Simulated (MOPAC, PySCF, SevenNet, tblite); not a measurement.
## Lattice parameter a of zinc-blende AlAs: levels of theory against measurement

Reference value: 5.649 Å (measured, static lattice: zero-point anharmonic expansion removed; as tabulated in Mejia-Rodriguez and Trickey (2018), arXiv:1807.09216).

```json
[
 {"level (code)": "IPEA1-xTB (tblite)", "value (Å)": "5.581"},
 {"level (code)": "PM7 semi-empirical Hartree-Fock (MOPAC)", "value (Å)": "5.643"},
 {"level (code)": "SevenNet-0", "value (Å)": "5.728"},
 {"level (code)": "SevenNet-l3i5", "value (Å)": "5.735"},
 {"level (code)": "PBE (PySCF)", "value (Å)": "5.736 ± 0.02"},
 {"level (code)": "Hartree–Fock (PySCF)", "value (Å)": "?"},
 {"level (code)": "MP2 (PySCF)", "value (Å)": "?"}
]
```

Question: What belongs in the gaps?

Answer: 
- Hartree–Fock (PySCF), value (Å): 5.718 ± 0.02
- MP2 (PySCF), value (Å): 5.620 ± 0.02

Errors against the reference: IPEA1-xTB -1.20 %, PM7 semi-empirical Hartree-Fock (MOPAC) -0.11 %, SevenNet-0 +1.40 %, SevenNet-l3i5 +1.52 %, PBE +1.54 %, Hartree–Fock +1.22 %, MP2 -0.51 %.

Leaving aside IPEA1-xTB (doubt noted below): Closest of the ranked levels: PM7 semi-empirical Hartree-Fock (MOPAC) (-0.11 %). Once the reference is moved by up to 0.10 % (a margin picked here for doubts on the reference and the settings) and values within 0.10 % count as equal, the farthest can be PBE (+1.54 %) or SevenNet-l3i5 (+1.52 %), and given the ± bars also Hartree–Fock (+1.22 %). By central values only PM7 semi-empirical Hartree-Fock (MOPAC) of the ranked levels lands within 0.3 %; the bar of MP2 reaches into that range too.

A ± on a computed value is a rough bar: the spread of its extrapolation, a floor set from checks against published values, or a statistical error. IPEA1-xTB: this parameter set was refitted to ionisation energies, not structures. IPEA1-xTB, PM7 semi-empirical Hartree-Fock (MOPAC): the run uses a supercell at the zone centre in place of a k mesh. PM7 semi-empirical Hartree-Fock (MOPAC): the method was fitted mainly to molecules.

Machine-learned potentials (SevenNet-0, SevenNet-l3i5) are trained on DFT data: a solid inside that data is no test of them.

Differences are worked out from the printed values.
